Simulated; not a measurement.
Problem. MgTe (zinc blende, F-43m) is relaxed with r²SCAN in a plane-wave PAW code. What lattice parameters of the conventional cell result?

Solution. a = 6.465 Å.

Problem. Is it a metal or does it have a gap at this level?

Solution. A gap of 3.11 eV, direct.

Measured, for comparison: gap (eV) 3.67 [0 K or low temperature; 2 K; as given in arXiv:1206.3780] against 3.11 (no spin–orbit coupling). The calculation is for a static lattice.

The cell was relaxed with r²SCAN under the symmetry of its start. Scalar-relativistic: spin–orbit coupling is off unless named, which matters more the heavier the elements.

Potentials: the later of the program's two PAW sets.
